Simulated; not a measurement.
# Al₂HO+ (quintet): one geometry, many settings

What do other methods and options give for Al₂HO+ (quintet) at this geometry, and how long do they take?

The runs use an electronic-structure code, Gaussian basis; the settings change from run to run.

24 further runs of the same task are left out: 9 that didn't finish, 15 set aside as unsound or not needed.

### Step 1. The geometry

The geometry is a PBE0/def2-TZVP stationary point (not a proven minimum) of the parent state, kept for this charge and spin.

4 atoms, charge 1, spin multiplicity 5.

Atoms are counted from 1 here; the program's logs count them from 0.

Bond lengths: Al1–Al2 2.344 Å, Al2–O3 1.647 Å, O3–H4 0.946 Å. Angles: Al1–Al2–O3 180.0°, Al2–O3–H4 180.0°.

### Step 2. MP2 on ROHF/cc-pVDZ

Contents of in.yaml:

```yaml
crystal:
  periodic: [false, false, false]
  atoms:
    - {symbol: Al, position_ang: [0.000000, 0.000000, -2.818500]}
    - {symbol: Al, position_ang: [0.000000, 0.000000, -0.474100]}
    - {symbol: O, position_ang: [0.000000, 0.000000, 1.173400]}
    - {symbol: H, position_ang: [0.000000, 0.000000, 2.119200]}
basis:
  gaussian: {orbitals: cc-pVDZ, point_charges: [{charge: -1.00, position_ang: [4.979, -0.965, -0.419]}]}
total_charge: 1
magnetization: {spin_polarized: false, initial_magnetization: 4}
correlation: {method: mp2, electrons: valence}
```

The run is started by

```bash
$ dft run in.yaml --threads 1 --pin off --events-out ev --progress --plain --max-ram 2393MiB
```

The program printed:

```text
Functional definition: HF
  name "HF"
  cite "Fock, Z. Phys. 61, 126 (1930) doi:10.1007/BF01340294"
  parent pbe
  exchange = exact_x
  correlation = 0
535 factors; integrals over basis functions are off by at most 1.4e-3 eV
mean field evaluation 1: about -15198.9147 eV, gradient 6.6e1 eV
mean field evaluation 2: about -15198.9191 eV, gradient 6.6e1 eV
mean field evaluation 4: about -15207.6112 eV, gradient 3.3e1 eV
mean field evaluation 8: about -15211.3633 eV, gradient 3.3e-1 eV
mean field evaluation 16: about -15210.0313 eV, gradient 3.7e0 eV
mean field evaluation 32: about -15210.1748 eV, gradient 8.9e-3 eV
mean field evaluation 64: about -15207.5089 eV, gradient 5.2e0 eV
mean field evaluation 96: about -15211.3045 eV, gradient 3.1e0 eV
mean field -15211.36402704 eV, -559.0073173610 hartree, gradient 2.6e-6 eV, S^2 6.000000; 5 other end points of the search recorded, 0 dependent functions left out
mean field evaluation 128: about -15210.4617 eV, gradient 4.8e-2 eV
mean field evaluation 160: about -15210.4610 eV, gradient 4.8e-2 eV
mean field evaluation 192: about -15209.8559 eV, gradient 3.0e0 eV
11 core orbitals not correlated: weight in the atoms' cores, before any rotation towards them, 1.000 or more for the frozen orbitals, at most 0.000 for the correlated occupied ones
reference -15211.36402704 eV, -559.0073173610 hartree; 8, 4 occupied and 36, 40 virtual orbitals, 535 factors
second order -6.23154296 eV of doubles, -0.00332127 eV of singles
Total energy: -15217.59889127 eV, -559.2364443952 hartree
```

Wall time 4 s (1 thread of Arm Neoverse V2, shared host).

### Step 3. CCSD(T) on ROHF/6-31G

in.yaml: that of step 2 with these lines changed.

```diff
@@ -8,5 +8,7 @@
 basis:
-  gaussian: {orbitals: cc-pVDZ, point_charges: [{charge: -1.00, position_ang: [4.979, -0.965, -0.419]}]}
+  gaussian: {orbitals: 6-31G}
 total_charge: 1
 magnetization: {spin_polarized: false, initial_magnetization: 4}
-correlation: {method: mp2, electrons: valence}
+correlation: {method: ccsd_t, electrons: outside_noble_gas}
+accuracy: high
+scf: {lower_state_search: off}
```

Same command.

The program printed:

```text
Functional definition: HF
  name "HF"
  cite "Fock, Z. Phys. 61, 126 (1930) doi:10.1007/BF01340294"
  parent pbe
  exchange = exact_x
  correlation = 0
these checks for a lower state are left out or cut short: stability, starts, cluster_reference, orbital_swaps, neighbouring_geometries, increment
742 factors; integrals over basis functions are off by at most 3.6e-9 eV
mean field evaluation 1: about -15193.1153 eV, gradient 6.5e1 eV
mean field evaluation 2: about -15193.1434 eV, gradient 6.5e1 eV
mean field evaluation 4: about -15201.9437 eV, gradient 3.2e1 eV
mean field evaluation 8: about -15205.5939 eV, gradient 4.6e-1 eV
mean field evaluation 16: about -15205.6177 eV, gradient 1.6e-8 eV
mean field -15205.61773300 eV, -558.7961449499 hartree, gradient 1.7e-8 eV, S^2 6.000000; 0 other end points of the search recorded, 0 dependent functions left out
11 core orbitals not correlated: weight in the atoms' cores, before any rotation towards them, 1.000 or more for the frozen orbitals, at most 0.000 for the correlated occupied ones
reference -15205.61773300 eV, -558.7961449499 hartree; 8, 4 occupied and 18, 22 virtual orbitals, 742 factors
second order -4.02297419 eV of doubles, -0.00518724 eV of singles
cycle   1  -3.98735690 eV  change    4.1e-2 eV  update   9.0e-2
cycle   2  -4.16069700 eV  change   -1.7e-1 eV  update   3.2e-2
cycle   3  -4.23500991 eV  change   -7.4e-2 eV  update   2.0e-2
cycle   4  -4.23398121 eV  change    1.0e-3 eV  update   4.4e-3
cycle   5  -4.23258500 eV  change    1.4e-3 eV  update   2.0e-3
cycle   6  -4.23270098 eV  change   -1.2e-4 eV  update   8.1e-4
cycle   7  -4.23274249 eV  change   -4.2e-5 eV  update   4.2e-4
cycle   8  -4.23273442 eV  change    8.1e-6 eV  update   1.5e-4
cycle   9  -4.23278230 eV  change   -4.8e-5 eV  update   6.7e-5
cycle  10  -4.23280063 eV  change   -1.8e-5 eV  update   2.6e-5
cycle  11  -4.23279726 eV  change    3.4e-6 eV  update   1.3e-5
cycle  12  -4.23279936 eV  change   -2.1e-6 eV  update   5.9e-6
cycle  13  -4.23279723 eV  change    2.1e-6 eV  update   2.6e-6
cycle  14  -4.23279784 eV  change   -6.1e-7 eV  update   1.2e-6
cycle  15  -4.23279821 eV  change   -3.7e-7 eV  update   5.1e-7
cycle  16  -4.23279843 eV  change   -2.2e-7 eV  update   2.2e-7
cycle  17  -4.23279852 eV  change   -9.3e-8 eV  update   1.1e-7
cycle  18  -4.23279845 eV  change    7.0e-8 eV  update   5.3e-8
cycle  19  -4.23279841 eV  change    3.5e-8 eV  update   2.5e-8
cycle  20  -4.23279828 eV  change    1.4e-7 eV  update   5.8e-8
cycle  21  -4.23279822 eV  change    5.2e-8 eV  update   2.1e-8
cycle  22  -4.23279822 eV  change    7.2e-9 eV  update   7.5e-9
cycle  23  -4.23279822 eV  change   3.1e-10 eV  update   3.4e-9
cycle  24  -4.23279822 eV  change   -1.0e-9 eV  update   1.4e-9
cycle  25  -4.23279822 eV  change  -4.4e-10 eV  update  5.9e-10
perturbative correction -0.09069536 eV, -0.0033329929 hartree
Total energy: -15209.94122658 eV, -558.9550304082 hartree
Checks for a lower state left out: stability, starts, cluster_reference, orbital_swaps, neighbouring_geometries, increment
```

Run time: 1 s. Hardware: 1 thread of Arm Neoverse V2, shared host.

From the report: correlation -4.3235 eV; T1 0.023; largest double amplitude 0.09.

### Step 4. MP2 on ROHF/STO-3G

in.yaml: that of step 3 with these lines changed.

```diff
@@ -8,7 +8,5 @@
 basis:
-  gaussian: {orbitals: 6-31G}
+  gaussian: {orbitals: STO-3G}
 total_charge: 1
 magnetization: {spin_polarized: false, initial_magnetization: 4}
-correlation: {method: ccsd_t, electrons: outside_noble_gas}
-accuracy: high
-scf: {lower_state_search: off}
+correlation: {method: mp2, electrons: outside_noble_gas}
```

Same command.

The program printed:

```text
Functional definition: HF
  name "HF"
  cite "Fock, Z. Phys. 61, 126 (1930) doi:10.1007/BF01340294"
  parent pbe
  exchange = exact_x
  correlation = 0
267 factors; integrals over basis functions are off by at most 1.5e-4 eV
mean field evaluation 1: about -15010.2098 eV, gradient 3.6e1 eV
mean field evaluation 2: about -15010.2507 eV, gradient 3.6e1 eV
mean field evaluation 4: about -15017.7777 eV, gradient 1.8e1 eV
mean field evaluation 8: about -15019.8287 eV, gradient 4.1e-1 eV
mean field evaluation 16: about -15020.8780 eV, gradient 4.2e0 eV
mean field evaluation 32: about -15020.1193 eV, gradient 7.0e-5 eV
mean field evaluation 64: about -15019.8274 eV, gradient 1.4e-6 eV
mean field evaluation 96: about -15020.2254 eV, gradient 7.5e-1 eV
mean field evaluation 128: about -15021.2934 eV, gradient 7.1e-1 eV
mean field evaluation 160: about -15019.8697 eV, gradient 5.9e0 eV
mean field evaluation 192: about -15021.1940 eV, gradient 2.2e-1 eV
mean field evaluation 224: about -15021.0505 eV, gradient 1.1e-5 eV
mean field -15021.32220911 eV, -552.0234093668 hartree, gradient 8.4e-7 eV, S^2 6.000000; 21 other end points of the search recorded, 0 dependent functions left out
mean field evaluation 256: about -15021.5683 eV, gradient 1.7e-1 eV
mean field evaluation 288: about -15021.3067 eV, gradient 2.2e0 eV
mean field evaluation 320: about -15019.9681 eV, gradient 3.0e0 eV
mean field evaluation 352: about -15021.4317 eV, gradient 3.7e-1 eV
11 core orbitals not correlated: weight in the atoms' cores, before any rotation towards them, 0.999 or more for the frozen orbitals, at most 0.000 for the correlated occupied ones
reference -15021.32220911 eV, -552.0234093668 hartree; 8, 4 occupied and 5, 9 virtual orbitals, 267 factors
second order -1.40409132 eV of doubles, -0.11255882 eV of singles
Total energy: -15022.83885924 eV, -552.0791452312 hartree
```

Wall time 1.3 s (1 thread of Arm Neoverse V2, shared host).

### Step 5. MP2 on UHF/6-31G*

in.yaml: that of step 4 with these lines changed.

```diff
@@ -8,5 +8,5 @@
 basis:
-  gaussian: {orbitals: STO-3G}
+  gaussian: {orbitals: "6-31G*"}
 total_charge: 1
-magnetization: {spin_polarized: false, initial_magnetization: 4}
+magnetization: {spin_polarized: true, initial_magnetization: 4}
 correlation: {method: mp2, electrons: outside_noble_gas}
```

Launched as before.

The program printed:

```text
Functional definition: HF
  name "HF"
  cite "Fock, Z. Phys. 61, 126 (1930) doi:10.1007/BF01340294"
  parent pbe
  exchange = exact_x
  correlation = 0
487 factors; integrals over basis functions are off by at most 9.1e-4 eV
mean field evaluation 1: about -15195.0393 eV, gradient 4.8e1 eV
mean field evaluation 2: about -15195.0776 eV, gradient 4.8e1 eV
mean field evaluation 4: about -15206.0488 eV, gradient 1.2e1 eV
mean field evaluation 8: about -15207.4526 eV, gradient 2.9e-1 eV
mean field evaluation 16: about -15201.1653 eV, gradient 2.6e1 eV
mean field evaluation 32: about -15205.1369 eV, gradient 1.6e-2 eV
mean field evaluation 64: about -15205.1835 eV, gradient 1.1e0 eV
mean field evaluation 96: about -15206.7573 eV, gradient 3.3e-1 eV
mean field evaluation 128: about -15204.6114 eV, gradient 6.1e0 eV
mean field evaluation 160: about -15206.7663 eV, gradient 1.1e-1 eV
mean field -15207.45423089 eV, -558.8636350024 hartree, gradient 1.5e-6 eV, S^2 6.000595; 10 other end points of the search recorded, 0 dependent functions left out
11 core orbitals not correlated: weight in the atoms' cores, before any rotation towards them, 1.000 or more for the frozen orbitals, at most 0.000 for the correlated occupied ones
reference -15207.45423089 eV, -558.8636350024 hartree; 8, 4 occupied and 36, 40 virtual orbitals, 487 factors
second order -6.00548430 eV of doubles, -0.00000000 eV of singles
Total energy: -15213.45971519 eV, -559.0843324797 hartree
```

Run time: 2.3 s. Hardware: 1 thread of Arm Neoverse V2, shared host.

From the report: ⟨S²⟩ of the determinant 6.001 (pure quintet: 6.00).

### Step 6. MP2 on UHF/cc-pVDZ

in.yaml: that of step 5 with these lines changed.

```diff
@@ -8,5 +8,7 @@
 basis:
-  gaussian: {orbitals: "6-31G*"}
+  gaussian: {orbitals: cc-pVDZ}
 total_charge: 1
 magnetization: {spin_polarized: true, initial_magnetization: 4}
+hamiltonian: {pseudopotentials: {relativity: none}}
 correlation: {method: mp2, electrons: outside_noble_gas}
+output: {forces: true}
```

Launched as before.

The program printed:

```text
Functional definition: HF
  name "HF"
  cite "Fock, Z. Phys. 61, 126 (1930) doi:10.1007/BF01340294"
  parent pbe
  exchange = exact_x
  correlation = 0
535 factors; integrals over basis functions are off by at most 1.4e-3 eV
mean field evaluation 1: about -15196.2105 eV, gradient 4.8e1 eV
mean field evaluation 2: about -15196.2154 eV, gradient 4.8e1 eV
mean field evaluation 4: about -15207.2894 eV, gradient 1.2e1 eV
mean field evaluation 8: about -15208.6657 eV, gradient 2.8e-1 eV
mean field evaluation 16: about -15207.8388 eV, gradient 4.0e-2 eV
mean field evaluation 32: about -15205.8275 eV, gradient 3.3e0 eV
mean field evaluation 64: about -15207.8358 eV, gradient 3.5e-1 eV
mean field evaluation 96: about -15205.8675 eV, gradient 3.6e0 eV
mean field evaluation 128: about -15208.6433 eV, gradient 8.0e-1 eV
mean field -15208.66756419 eV, -558.9082241789 hartree, gradient 4.9e-6 eV, S^2 6.000598; 11 other end points of the search recorded, 0 dependent functions left out
11 core orbitals not correlated: weight in the atoms' cores, before any rotation towards them, 1.000 or more for the frozen orbitals, at most 0.000 for the correlated occupied ones
reference -15208.66756419 eV, -558.9082241789 hartree; 8, 4 occupied and 36, 40 virtual orbitals, 535 factors
second order -6.23831475 eV of doubles, -0.00000000 eV of singles
the calculation of the forces begins
Total energy: -15214.90587894 eV, -559.1374780174 hartree
Atom 0 at     0.000000     0.000000    -2.818500 Å, force    -0.000000     0.000000    -1.954260 eV/Å
Atom 1 at     0.000000     0.000000    -0.474100 Å, force     0.000000    -0.000000     2.160451 eV/Å
Atom 2 at     0.000000     0.000000     1.173400 Å, force    -0.000000    -0.000000    -0.964778 eV/Å
Atom 3 at     0.000000     0.000000     2.119200 Å, force     0.000000     0.000000     0.758587 eV/Å
Dipole moment:    -0.000000     0.000000    -0.397019 e Å
```

Run time: 3.1 s. Hardware: 1 thread of Arm Neoverse V2, shared host.

From the report: ⟨S²⟩ of the determinant 6.001 (pure quintet: 6.00).

### Step 7. CCSD on ROHF/cc-pVDZ

in.yaml: that of step 6 with these lines changed.

```diff
@@ -10,5 +10,3 @@
 total_charge: 1
-magnetization: {spin_polarized: true, initial_magnetization: 4}
-hamiltonian: {pseudopotentials: {relativity: none}}
-correlation: {method: mp2, electrons: outside_noble_gas}
-output: {forces: true}
+magnetization: {spin_polarized: false, initial_magnetization: 4}
+correlation: {method: ccsd, electrons: valence}
```

Same command.

The program printed:

```text
Functional definition: HF
  name "HF"
  cite "Fock, Z. Phys. 61, 126 (1930) doi:10.1007/BF01340294"
  parent pbe
  exchange = exact_x
  correlation = 0
535 factors; integrals over basis functions are off by at most 1.4e-3 eV
mean field evaluation 1: about -15195.9275 eV, gradient 6.6e1 eV
mean field evaluation 2: about -15195.9318 eV, gradient 6.6e1 eV
mean field evaluation 4: about -15204.9677 eV, gradient 3.3e1 eV
mean field evaluation 8: about -15208.6614 eV, gradient 2.6e-1 eV
mean field evaluation 16: about -15189.4976 eV, gradient 4.0e1 eV
mean field evaluation 32: about -15202.2609 eV, gradient 3.2e1 eV
mean field evaluation 64: about -15207.5638 eV, gradient 4.0e-1 eV
mean field evaluation 96: about -15205.3585 eV, gradient 2.0e0 eV
mean field evaluation 128: about -15207.5462 eV, gradient 1.5e0 eV
mean field evaluation 160: about -15205.8444 eV, gradient 6.0e-1 eV
mean field evaluation 192: about -15204.4391 eV, gradient 9.2e-2 eV
mean field evaluation 224: about -15204.3970 eV, gradient 1.9e1 eV
mean field evaluation 256: about -15202.5991 eV, gradient 7.2e-4 eV
mean field evaluation 288: about -15205.1962 eV, gradient 9.0e-3 eV
mean field evaluation 320: about -15207.5687 eV, gradient 1.7e-3 eV
mean field evaluation 352: about -15205.2390 eV, gradient 1.3e-1 eV
mean field evaluation 384: about -15205.9653 eV, gradient 8.1e-4 eV
mean field evaluation 416: about -15205.7579 eV, gradient 2.7e0 eV
mean field evaluation 448: about -15204.4458 eV, gradient 3.6e0 eV
mean field evaluation 480: about -15204.3981 eV, gradient 2.5e0 eV
mean field evaluation 512: about -15202.5291 eV, gradient 5.8e-2 eV
mean field evaluation 544: about -15202.3590 eV, gradient 6.8e-4 eV
mean field evaluation 576: about -15202.4702 eV, gradient 3.7e0 eV
mean field evaluation 608: about -15202.5991 eV, gradient 1.3e-2 eV
mean field evaluation 640: about -15202.8958 eV, gradient 6.4e-4 eV
mean field evaluation 672: about -15207.5401 eV, gradient 1.3e0 eV
mean field evaluation 704: about -15205.8550 eV, gradient 6.6e-2 eV
mean field evaluation 736: about -15205.1268 eV, gradient 3.0e0 eV
mean field evaluation 768: about -15205.2396 eV, gradient 1.7e-3 eV
mean field evaluation 800: about -15204.7589 eV, gradient 4.8e0 eV
mean field evaluation 832: about -15205.8509 eV, gradient 3.0e-2 eV
mean field evaluation 864: about -15207.5665 eV, gradient 2.7e-1 eV
mean field evaluation 896: about -15205.4777 eV, gradient 2.0e-6 eV
mean field -15208.66161744 eV, -558.9080056397 hartree, gradient 3.2e-6 eV, S^2 6.000000; 12 other end points of the search recorded, 0 dependent functions left out
mean field evaluation 928: about -15205.4737 eV, gradient 6.0e0 eV
mean field evaluation 960: about -15205.7264 eV, gradient 5.2e0 eV
determinant -15208.66161744 eV, -558.9080056397 hartree, with singles and doubles -15215.25315999 eV, -559.1502403605 hartree
determinant -15207.56871557 eV, -558.8678422368 hartree, with singles and doubles -15214.30585816 eV, -559.1154276606 hartree
determinant -15205.96525345 eV, -558.8089160910 hartree, with singles and doubles -15212.55492707 eV, -559.0510821297 hartree
determinant -15205.85547128 eV, -558.8048816706 hartree, with singles and doubles -15212.45973459 eV, -559.0475838708 hartree
determinant -15205.47767186 eV, -558.7909977977 hartree, with singles and doubles -15211.92228042 eV, -559.0278327941 hartree
determinant -15205.23959756 eV, -558.7822487289 hartree, with singles and doubles -15211.65643920 eV, -559.0180633095 hartree
determinant -15205.19621094 eV, -558.7806543000 hartree, with singles and doubles -15211.88056620 eV, -559.0262998249 hartree
11 core orbitals not correlated: weight in the atoms' cores, before any rotation towards them, 1.000 or more for the frozen orbitals, at most 0.000 for the correlated occupied ones
reference -15208.66161744 eV, -558.9080056397 hartree; 8, 4 occupied and 36, 40 virtual orbitals, 535 factors
second order -6.23689881 eV of doubles, -0.00343993 eV of singles
cycle   1  -6.59191542 eV  change   -3.7e-4 eV  update   6.8e-4
cycle   2  -6.59196715 eV  change   -5.2e-5 eV  update   4.1e-4
cycle   3  -6.59190802 eV  change    5.9e-5 eV  update   2.3e-4
cycle   4  -6.59194850 eV  change   -4.0e-5 eV  update   5.3e-5
cycle   5  -6.59201410 eV  change   -6.6e-5 eV  update   2.3e-5
cycle   6  -6.59202867 eV  change   -1.5e-5 eV  update   6.8e-6
cycle   7  -6.59203200 eV  change   -3.3e-6 eV  update   3.2e-6
Total energy: -15215.25364943 eV, -559.1502583473 hartree
```

Run time: 10 s. Hardware: 1 thread of Arm Neoverse V2, shared host.

From the report: correlation -6.5920 eV; T1 0.019; largest double amplitude 0.08.

### Step 8. HF/cc-pVDZ

in.yaml: that of step 7 with these lines changed.

```diff
@@ -8,5 +8,7 @@
 basis:
-  gaussian: {orbitals: cc-pVDZ}
+  gaussian: {orbitals: cc-pVDZ, point_charges: [{charge: 1.00, position_ang: [3.627, -0.426, 0.246]}]}
 total_charge: 1
-magnetization: {spin_polarized: false, initial_magnetization: 4}
-correlation: {method: ccsd, electrons: valence}
+magnetization: {spin_polarized: true, initial_magnetization: 4}
+hamiltonian: {xc: hf}
+accuracy: high
+output: {orbitals: {seedname: orbitals}}
```

Same command.

The program printed:

```text
Functional definition: HF
  name "HF"
  cite "Fock, Z. Phys. 61, 126 (1930) doi:10.1007/BF01340294"
  parent pbe
  exchange = exact_x
  correlation = 0
1067 factors; integrals over basis functions are off by at most 3.4e-9 eV
mean field evaluation 1: about -15192.2792 eV, gradient 4.9e1 eV
mean field evaluation 2: about -15192.2890 eV, gradient 4.9e1 eV
mean field evaluation 4: about -15204.0530 eV, gradient 1.2e1 eV
mean field evaluation 8: about -15205.5052 eV, gradient 2.6e-1 eV
mean field evaluation 16: about -15204.6334 eV, gradient 2.6e0 eV
mean field evaluation 32: about -15202.4983 eV, gradient 4.8e0 eV
mean field evaluation 64: about -15202.6670 eV, gradient 3.6e0 eV
mean field evaluation 96: about -15204.8516 eV, gradient 9.6e-1 eV
mean field evaluation 128: about -15203.4641 eV, gradient 7.4e-1 eV
mean field evaluation 160: about -15201.6543 eV, gradient 1.9e0 eV
mean field evaluation 192: about -15201.2454 eV, gradient 6.2e0 eV
mean field evaluation 224: about -15204.9416 eV, gradient 3.9e-1 eV
mean field -15205.50718345 eV, -558.7920823290 hartree, gradient 8.1e-8 eV, S^2 6.000752; 3 other end points of the search recorded, 0 dependent functions left out
reference -15205.50718345 eV, -558.7920823290 hartree; 19, 15 occupied and 36, 40 virtual orbitals, 1067 factors
Total energy: -15205.50718345 eV, -558.7920823290 hartree
```

Wall time 2.9 s (1 thread of Arm Neoverse V2, shared host).

From the report: ⟨S²⟩ of the determinant 6.001 (pure quintet: 6.00).

[end of part 1 of 2]
